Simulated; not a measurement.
For zinc-blende CdS (metastable phase), PBEsol (plane waves, PAW) gives:

| Quantity | Result |
|---|---|
| lattice parameter a | 5.824 Å |
| bulk modulus B0 | 61.4 GPa |
| cohesive energy | 2.92 eV/atom |
| band gap at the measured cell | 1.02 eV |
| elastic constant C11 | 74.4 GPa |
| elastic constant C44 | 26.3 GPa |
| polycrystal shear modulus | 17.6 GPa |

Question: What does B3LYP (VWN-RPA form) (PAW) give for the same quantities?

Answer: 
- lattice constant a: 5.971 Å (goes up by 2.5 %)
- bulk modulus: 53.7 GPa (falls by 13 %)
- cohesive energy: 2.27 eV/atom (shrinks by 0.65 eV/atom)
- band gap at the measured cell: 2.42 eV (goes up by 1.40 eV)
- elastic constant C11: 68.6 GPa (decreases by 7.8 %)
- elastic constant C44: 28.2 GPa (increases by 7.2 %)
- Voigt–Reuss–Hill shear modulus: 19.5 GPa (goes up by 11 %)

For comparison: lattice constant a 5.832 Å (measured, room temperature, no zero-point or thermal correction, our sources range from 5.818 to 5.832; as tabulated in arXiv:1206.3780); cohesive energy 2.87 eV/atom (measured, zero-point energy (9/8 kB θD) added and atomic spin-orbit splittings removed, spin-orbit-averaged atoms; as tabulated in Albrecht et al. (1997), arXiv:cond-mat/9706128); band gap 2.48 eV (measured, 4 K, zero-point motion not removed, our sources range from 2.48 to 2.55; as tabulated in arXiv:1206.3780).

Changes are worked out from the printed values.

Unless a cell is named, each level is at its own relaxed cell (PBEsol 24.70, B3LYP (VWN-RPA form) 26.61 Å³/atom).

Spin–orbit coupling is included only where a level's name says +SOC; with heavier elements it mostly lowers gaps and can invert bands. Density-functional gaps are differences of (generalised) Kohn–Sham levels.

The program's density-functional and Hartree–Fock values are scalar-relativistic unless marked +SOC, with PAW data made under PBE.
